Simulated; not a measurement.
**AlNH3 (quartet): PBE, r2SCAN, B97M-V over a scan of the distance Al1–H4 along a hydrogen transfer, cc-pVDZ**

How well do these functionals follow the top wave-function level for AlNH3 (quartet) over a scan of the distance Al1–H4 along a hydrogen transfer?

The runs use an electronic-structure code, Gaussian basis; cc-pVDZ, all electrons in the functionals.

Plan: PBE, r2SCAN, B97M-V, at 1.475 Å; 1.586 Å; 1.685 Å; 1.784 Å; 1.884 Å; 1.983 Å; 2.082 Å; 2.182 Å; 2.281 Å.

23 further runs of the same task are left out: 18 for a known fault of the program, 4 that didn't finish, 1 set aside as unsound or not needed.

**1. The geometry**

The geometry derives from fragments relaxed apart (PBE0/def2-TZVP) and kept rigid, so it is no stationary point. A hydrogen atom is moved between rigid fragments.

5 atoms, charge 0, spin multiplicity 4.

Atoms are counted from 1 here; the program's logs count them from 0.

Bond lengths: Al1–H2 1.586 Å, Al1–H3 1.586 Å, Al1–H4 1.586 Å. Angles: H2–Al1–H3 120.0°, H2–Al1–H4 120.0°, H3–Al1–H4 120.0°.

No dispersion term is added; B97M-V holds VV10 nonlocal correlation.

The geometry shown and the zero of energy belong to the point 1.586 Å. The yardstick, UCCSDT(Q), and other wave-function levels (R restricted, U unrestricted, valence and pair active spaces) come from earlier runs.

**2. PBE, 1.475 Å**

Contents of in.yaml:

```yaml
crystal:
  periodic: [false, false, false]
  atoms:
    - {symbol: Al, position_ang: [-1.054359, 0.000000, 0.000000]}
    - {symbol: H, position_ang: [-1.847283, 1.373384, 0.000000]}
    - {symbol: H, position_ang: [-1.847283, -1.373384, 0.000000]}
    - {symbol: H, position_ang: [0.420641, 0.000000, 0.000000]}
    - {symbol: N, position_ang: [2.266641, 0.000000, 0.000000]}
basis:
  gaussian: {orbitals: cc-pVDZ}
magnetization: {spin_polarized: true, initial_magnetization: 3}
hamiltonian: {xc: {name: PBE}}
output: {orbitals: {seedname: orbitals}}
```

Launch:

```console
$ dft run in.yaml --threads 1 --pin off --events-out ev --progress --plain --max-ram 2393MiB
```

The log of the run:

```text
Functional definition: PBE
  name "PBE"
  cite "Perdew, Burke & Ernzerhof, Phys. Rev. Lett. 77, 3865 (1996) doi:10.1103/PhysRevLett.77.3865"
  parent pbe
  parameter kappa = 0.804
  parameter beta = 0.06672455060314922
  exchange = pbe_x(kappa = kappa, mu = beta*pi^2/3)
  correlation = pbe_c(beta = beta)
625 factors; their error is unknown
mean field evaluation 1: about -8122.8338 eV, gradient 1.1e1 eV
mean field evaluation 2: about -8123.5682 eV, gradient 6.6e0 eV
mean field evaluation 4: about -8123.8717 eV, gradient 3.0e-1 eV
mean field evaluation 8: about -8123.8434 eV, gradient 4.6e-3 eV
mean field -8123.84337592 eV, -298.5457375261 hartree, gradient 8.3e-6 eV, S^2 3.752511; 0 other end points of the search recorded, 0 dependent functions left out
reference -8123.84341378 eV, -298.5457389174 hartree; 13, 10 occupied and 34, 37 virtual orbitals, 625 factors
Total energy: -8123.84341378 eV, -298.5457389174 hartree
```

It took 0.99 s on 1 thread of Arm Neoverse V2, shared host.

From the report: ⟨S²⟩ of the determinant 3.753 (pure quartet: 3.75).

**3. PBE, 1.586 Å**

Contents of in.yaml:

```yaml
crystal:
  periodic: [false, false, false]
  atoms:
    - {symbol: Al, position_ang: [-1.056898, 0.000000, 0.000000]}
    - {symbol: H, position_ang: [-1.849822, 1.373384, 0.000000]}
    - {symbol: H, position_ang: [-1.849822, -1.373384, 0.000000]}
    - {symbol: H, position_ang: [0.528950, 0.000000, 0.000000]}
    - {symbol: N, position_ang: [2.264102, 0.000000, 0.000000]}
basis:
  gaussian: {orbitals: cc-pVDZ}
magnetization: {spin_polarized: true, initial_magnetization: 3}
hamiltonian: {xc: {name: PBE}}
output: {orbitals: {seedname: orbitals}}
```

Launched as before.

The log of the run (excerpt; [...] marks lines left out):

```text
Functional definition: PBE
  name "PBE"
  cite "Perdew, Burke & Ernzerhof, Phys. Rev. Lett. 77, 3865 (1996) doi:10.1103/PhysRevLett.77.3865"
  parent pbe
[...]
625 factors; their error is unknown
[...]
mean field -8123.97701653 eV, -298.5506487282 hartree, gradient 8.4e-6 eV, S^2 3.753434; 0 other end points of the search recorded, 0 dependent functions left out
reference -8123.97705433 eV, -298.5506501172 hartree; 13, 10 occupied and 34, 37 virtual orbitals, 625 factors
Total energy: -8123.97705433 eV, -298.5506501172 hartree
```

Run time: 0.99 s. Hardware: 1 thread of Arm Neoverse V2, shared host.

From the report: ⟨S²⟩ of the determinant 3.753 (pure quartet: 3.75).

**4. PBE, 1.685 Å**

Contents of in.yaml:

```yaml
crystal:
  periodic: [false, false, false]
  atoms:
    - {symbol: Al, position_ang: [-1.059169, 0.000000, 0.000000]}
    - {symbol: H, position_ang: [-1.852092, 1.373384, 0.000000]}
    - {symbol: H, position_ang: [-1.852092, -1.373384, 0.000000]}
    - {symbol: H, position_ang: [0.625831, 0.000000, 0.000000]}
    - {symbol: N, position_ang: [2.261831, 0.000000, 0.000000]}
basis:
  gaussian: {orbitals: cc-pVDZ}
magnetization: {spin_polarized: true, initial_magnetization: 3}
hamiltonian: {xc: {name: PBE}}
output: {orbitals: {seedname: orbitals}}
```

Same command.

The log of the run (excerpt; [...] marks lines left out):

```text
Functional definition: PBE
  name "PBE"
  cite "Perdew, Burke & Ernzerhof, Phys. Rev. Lett. 77, 3865 (1996) doi:10.1103/PhysRevLett.77.3865"
  parent pbe
[...]
625 factors; their error is unknown
[...]
mean field -8123.99109883 eV, -298.5511662429 hartree, gradient 6.7e-5 eV, S^2 3.754841; 0 other end points of the search recorded, 0 dependent functions left out
reference -8123.99113656 eV, -298.5511676295 hartree; 13, 10 occupied and 34, 37 virtual orbitals, 625 factors
Total energy: -8123.99113656 eV, -298.5511676295 hartree
```

Wall time 1.1 s (1 thread of Arm Neoverse V2, shared host).

From the report: ⟨S²⟩ of the determinant 3.755 (pure quartet: 3.75).

From 1.586 Å: -0.014 eV.

**5. PBE, 1.784 Å**

Contents of in.yaml:

```yaml
crystal:
  periodic: [false, false, false]
  atoms:
    - {symbol: Al, position_ang: [-1.061436, 0.000000, 0.000000]}
    - {symbol: H, position_ang: [-1.854360, 1.373384, 0.000000]}
    - {symbol: H, position_ang: [-1.854360, -1.373384, 0.000000]}
    - {symbol: H, position_ang: [0.722564, 0.000000, 0.000000]}
    - {symbol: N, position_ang: [2.259564, 0.000000, 0.000000]}
basis:
  gaussian: {orbitals: cc-pVDZ}
magnetization: {spin_polarized: true, initial_magnetization: 3}
hamiltonian: {xc: {name: PBE}}
output: {orbitals: {seedname: orbitals}}
```

Launched as before.

The log of the run (excerpt; [...] marks lines left out):

```text
Functional definition: PBE
  name "PBE"
  cite "Perdew, Burke & Ernzerhof, Phys. Rev. Lett. 77, 3865 (1996) doi:10.1103/PhysRevLett.77.3865"
  parent pbe
[...]
625 factors; their error is unknown
[...]
mean field -8123.97281732 eV, -298.5504944101 hartree, gradient 1.4e-5 eV, S^2 3.756657; 0 other end points of the search recorded, 0 dependent functions left out
reference -8123.97285506 eV, -298.5504957967 hartree; 13, 10 occupied and 34, 37 virtual orbitals, 625 factors
Total energy: -8123.97285506 eV, -298.5504957967 hartree
```

Wall time 1.1 s (1 thread of Arm Neoverse V2, shared host).

From the report: ⟨S²⟩ of the determinant 3.757 (pure quartet: 3.75).

From 1.586 Å: +0.004 eV.

**6. PBE, 1.884 Å**

Contents of in.yaml:

```yaml
crystal:
  periodic: [false, false, false]
  atoms:
    - {symbol: Al, position_ang: [-1.063726, 0.000000, 0.000000]}
    - {symbol: H, position_ang: [-1.856650, 1.373384, 0.000000]}
    - {symbol: H, position_ang: [-1.856650, -1.373384, 0.000000]}
    - {symbol: H, position_ang: [0.820274, 0.000000, 0.000000]}
    - {symbol: N, position_ang: [2.257274, 0.000000, 0.000000]}
basis:
  gaussian: {orbitals: cc-pVDZ}
magnetization: {spin_polarized: true, initial_magnetization: 3}
hamiltonian: {xc: {name: PBE}}
output: {orbitals: {seedname: orbitals}}
```

Same command.

The log of the run (excerpt; [...] marks lines left out):

```text
Functional definition: PBE
  name "PBE"
  cite "Perdew, Burke & Ernzerhof, Phys. Rev. Lett. 77, 3865 (1996) doi:10.1103/PhysRevLett.77.3865"
  parent pbe
[...]
625 factors; their error is unknown
[...]
mean field -8123.97600907 eV, -298.5506117048 hartree, gradient 1.4e-5 eV, S^2 3.758109; 3 other end points of the search recorded, 0 dependent functions left out
reference -8123.97604696 eV, -298.5506130970 hartree; 13, 10 occupied and 34, 37 virtual orbitals, 625 factors
Total energy: -8123.97604696 eV, -298.5506130970 hartree
```

Wall time 2.2 s (1 thread of Arm Neoverse V2, shared host).

From the report: ⟨S²⟩ of the determinant 3.758 (pure quartet: 3.75).

From 1.586 Å: +0.001 eV.

**7. PBE, 1.983 Å**

Contents of in.yaml:

```yaml
crystal:
  periodic: [false, false, false]
  atoms:
    - {symbol: Al, position_ang: [-1.065993, 0.000000, 0.000000]}
    - {symbol: H, position_ang: [-1.858917, 1.373384, 0.000000]}
    - {symbol: H, position_ang: [-1.858917, -1.373384, 0.000000]}
    - {symbol: H, position_ang: [0.917007, 0.000000, 0.000000]}
    - {symbol: N, position_ang: [2.255007, 0.000000, 0.000000]}
basis:
  gaussian: {orbitals: cc-pVDZ}
magnetization: {spin_polarized: true, initial_magnetization: 3}
hamiltonian: {xc: {name: PBE}}
output: {orbitals: {seedname: orbitals}}
```

Launched as before.

The log of the run (excerpt; [...] marks lines left out):

```text
Functional definition: PBE
  name "PBE"
  cite "Perdew, Burke & Ernzerhof, Phys. Rev. Lett. 77, 3865 (1996) doi:10.1103/PhysRevLett.77.3865"
  parent pbe
[...]
625 factors; their error is unknown
[...]
mean field -8124.03310477 eV, -298.5527099328 hartree, gradient 2.2e-5 eV, S^2 3.758240; 3 other end points of the search recorded, 0 dependent functions left out
reference -8124.03314295 eV, -298.5527113360 hartree; 13, 10 occupied and 34, 37 virtual orbitals, 625 factors
Total energy: -8124.03314295 eV, -298.5527113360 hartree
```

It took 2.1 s on 1 thread of Arm Neoverse V2, shared host.

From the report: ⟨S²⟩ of the determinant 3.758 (pure quartet: 3.75).

From 1.586 Å: -0.056 eV.

**8. PBE, 2.082 Å**

Contents of in.yaml:

```yaml
crystal:
  periodic: [false, false, false]
  atoms:
    - {symbol: Al, position_ang: [-1.068260, 0.000000, 0.000000]}
    - {symbol: H, position_ang: [-1.861184, 1.373384, 0.000000]}
    - {symbol: H, position_ang: [-1.861184, -1.373384, 0.000000]}
    - {symbol: H, position_ang: [1.013740, 0.000000, 0.000000]}
    - {symbol: N, position_ang: [2.252740, 0.000000, 0.000000]}
basis:
  gaussian: {orbitals: cc-pVDZ}
magnetization: {spin_polarized: true, initial_magnetization: 3}
hamiltonian: {xc: {name: PBE}}
output: {orbitals: {seedname: orbitals}}
```

Launched as before.

The log of the run (excerpt; [...] marks lines left out):

```text
Functional definition: PBE
  name "PBE"
  cite "Perdew, Burke & Ernzerhof, Phys. Rev. Lett. 77, 3865 (1996) doi:10.1103/PhysRevLett.77.3865"
  parent pbe
[...]
625 factors; their error is unknown
[...]
mean field -8124.13789461 eV, -298.5565608884 hartree, gradient 2.6e-5 eV, S^2 3.757207; 0 other end points of the search recorded, 0 dependent functions left out
reference -8124.13793315 eV, -298.5565623048 hartree; 13, 10 occupied and 34, 37 virtual orbitals, 625 factors
Total energy: -8124.13793315 eV, -298.5565623048 hartree
```

It took 1.3 s on 1 thread of Arm Neoverse V2, shared host.

From the report: ⟨S²⟩ of the determinant 3.757 (pure quartet: 3.75).

From 1.586 Å: -0.161 eV.

**9. PBE, 2.182 Å**

Contents of in.yaml:

```yaml
crystal:
  periodic: [false, false, false]
  atoms:
    - {symbol: Al, position_ang: [-1.070551, 0.000000, 0.000000]}
    - {symbol: H, position_ang: [-1.863474, 1.373384, 0.000000]}
    - {symbol: H, position_ang: [-1.863474, -1.373384, 0.000000]}
    - {symbol: H, position_ang: [1.111449, 0.000000, 0.000000]}
    - {symbol: N, position_ang: [2.250449, 0.000000, 0.000000]}
basis:
  gaussian: {orbitals: cc-pVDZ}
magnetization: {spin_polarized: true, initial_magnetization: 3}
hamiltonian: {xc: {name: PBE}}
output: {orbitals: {seedname: orbitals}}
```

Launched as before.

The log of the run (excerpt; [...] marks lines left out):

```text
Functional definition: PBE
  name "PBE"
  cite "Perdew, Burke & Ernzerhof, Phys. Rev. Lett. 77, 3865 (1996) doi:10.1103/PhysRevLett.77.3865"
  parent pbe
[...]
625 factors; their error is unknown
[...]
mean field -8124.23334293 eV, -298.5600685495 hartree, gradient 2.2e-5 eV, S^2 3.755964; 0 other end points of the search recorded, 0 dependent functions left out
reference -8124.23338178 eV, -298.5600699773 hartree; 13, 10 occupied and 34, 37 virtual orbitals, 625 factors
Total energy: -8124.23338178 eV, -298.5600699773 hartree
```

Run time: 1.1 s. Hardware: 1 thread of Arm Neoverse V2, shared host.

From the report: ⟨S²⟩ of the determinant 3.756 (pure quartet: 3.75).

From 1.586 Å: -0.256 eV.

**10. PBE, 2.281 Å**

Contents of in.yaml:

```yaml
crystal:
  periodic: [false, false, false]
  atoms:
    - {symbol: Al, position_ang: [-1.072818, 0.000000, 0.000000]}
    - {symbol: H, position_ang: [-1.865742, 1.373384, 0.000000]}
    - {symbol: H, position_ang: [-1.865742, -1.373384, 0.000000]}
    - {symbol: H, position_ang: [1.208182, 0.000000, 0.000000]}
    - {symbol: N, position_ang: [2.248182, 0.000000, 0.000000]}
basis:
  gaussian: {orbitals: cc-pVDZ}
magnetization: {spin_polarized: true, initial_magnetization: 3}
hamiltonian: {xc: {name: PBE}}
output: {orbitals: {seedname: orbitals}}
```

The command is unchanged.

The log of the run (excerpt; [...] marks lines left out):

```text
Functional definition: PBE
  name "PBE"
  cite "Perdew, Burke & Ernzerhof, Phys. Rev. Lett. 77, 3865 (1996) doi:10.1103/PhysRevLett.77.3865"
  parent pbe
[...]
625 factors; their error is unknown
[...]
mean field -8124.19616659 eV, -298.5587023442 hartree, gradient 1.3e-5 eV, S^2 3.755114; 0 other end points of the search recorded, 0 dependent functions left out
reference -8124.19620566 eV, -298.5587037801 hartree; 13, 10 occupied and 34, 37 virtual orbitals, 625 factors
Total energy: -8124.19620566 eV, -298.5587037801 hartree
```

Wall time 1.2 s (1 thread of Arm Neoverse V2, shared host).

From the report: ⟨S²⟩ of the determinant 3.755 (pure quartet: 3.75).

From 1.586 Å: -0.219 eV.

**11. r2SCAN, 1.475 Å**

Contents of in.yaml:

```yaml
crystal:
  periodic: [false, false, false]
  atoms:
    - {symbol: Al, position_ang: [-1.054359, 0.000000, 0.000000]}
    - {symbol: H, position_ang: [-1.847283, 1.373384, 0.000000]}
    - {symbol: H, position_ang: [-1.847283, -1.373384, 0.000000]}
    - {symbol: H, position_ang: [0.420641, 0.000000, 0.000000]}
    - {symbol: N, position_ang: [2.266641, 0.000000, 0.000000]}
basis:
  gaussian: {orbitals: cc-pVDZ}
magnetization: {spin_polarized: true, initial_magnetization: 3}
hamiltonian: {xc: {name: r2SCAN}}
```

Launched as before.

The log of the run (excerpt; [...] marks lines left out):

```text
Functional definition: r2SCAN
  name "r2SCAN"
  cite "Furness, Kaplan, Ning, Perdew & Sun, J. Phys. Chem. Lett. 11, 8208 (2020) doi:10.1021/acs.jpclett.0c02405"
  cite "Furness, Kaplan, Ning, Perdew & Sun, J. Phys. Chem. Lett. 11, 9248 (2020) doi:10.1021/acs.jpclett.0c03077"
  parent r2scan
[...]
625 factors; their error is unknown
[...]
mean field -8128.36039407 eV, -298.7117348816 hartree, gradient 3.2e-5 eV, S^2 3.755287; 0 other end points of the search recorded, 0 dependent functions left out
reference -8128.36040818 eV, -298.7117354001 hartree; 13, 10 occupied and 34, 37 virtual orbitals, 625 factors
Total energy: -8128.36040818 eV, -298.7117354001 hartree
```

Wall time 2.4 s (1 thread of Arm Neoverse V2, shared host).

From the report: ⟨S²⟩ of the determinant 3.755 (pure quartet: 3.75).

**12. r2SCAN, 1.586 Å**

Contents of in.yaml:

```yaml
crystal:
  periodic: [false, false, false]
  atoms:
    - {symbol: Al, position_ang: [-1.056898, 0.000000, 0.000000]}
    - {symbol: H, position_ang: [-1.849822, 1.373384, 0.000000]}
    - {symbol: H, position_ang: [-1.849822, -1.373384, 0.000000]}
    - {symbol: H, position_ang: [0.528950, 0.000000, 0.000000]}
    - {symbol: N, position_ang: [2.264102, 0.000000, 0.000000]}
basis:
  gaussian: {orbitals: cc-pVDZ}
magnetization: {spin_polarized: true, initial_magnetization: 3}
hamiltonian: {xc: {name: r2SCAN}}
output: {forces: true}
```

Launched as before.

The log of the run:

```text
Functional definition: r2SCAN
  name "r2SCAN"
  cite "Furness, Kaplan, Ning, Perdew & Sun, J. Phys. Chem. Lett. 11, 8208 (2020) doi:10.1021/acs.jpclett.0c02405"
  cite "Furness, Kaplan, Ning, Perdew & Sun, J. Phys. Chem. Lett. 11, 9248 (2020) doi:10.1021/acs.jpclett.0c03077"
  parent r2scan
  parameter k0 = 0.174
  parameter k1 = 0.065
  parameter a1 = 4.9479
  exchange = r2scan_x(k0 = k0, k1 = k1, a1 = a1)
  correlation = r2scan_c
625 factors; their error is unknown
mean field evaluation 1: about -8127.7762 eV, gradient 9.5e0 eV
mean field evaluation 2: about -8128.2740 eV, gradient 5.6e0 eV
mean field evaluation 4: about -8128.4829 eV, gradient 3.5e-1 eV
mean field evaluation 8: about -8128.4519 eV, gradient 6.3e-3 eV
mean field -8128.45188961 eV, -298.7150972805 hartree, gradient 3.5e-5 eV, S^2 3.757130; 0 other end points of the search recorded, 0 dependent functions left out
the calculation of the forces begins
reference -8128.45190372 eV, -298.7150977993 hartree; 13, 10 occupied and 34, 37 virtual orbitals, 625 factors
Total energy: -8128.45190372 eV, -298.7150977993 hartree
Atom 0 at    -1.056898     0.000000     0.000000 Å, force    -0.559039    -0.000000    -0.000000 eV/Å
Atom 1 at    -1.849822     1.373384     0.000000 Å, force    -0.062783     0.112844    -0.000000 eV/Å
Atom 2 at    -1.849822    -1.373384     0.000000 Å, force    -0.062783    -0.112844     0.000000 eV/Å
Atom 3 at     0.528950     0.000000     0.000000 Å, force     0.112751     0.000000     0.000000 eV/Å
Atom 4 at     2.264102     0.000000     0.000000 Å, force     0.571854     0.000000    -0.000000 eV/Å
Dipole moment:    -0.114512    -0.000000    -0.000000 e Å
```

It took 2.9 s on 1 thread of Arm Neoverse V2, shared host.

From the report: ⟨S²⟩ of the determinant 3.757 (pure quartet: 3.75).

[end of part 1 of 3]
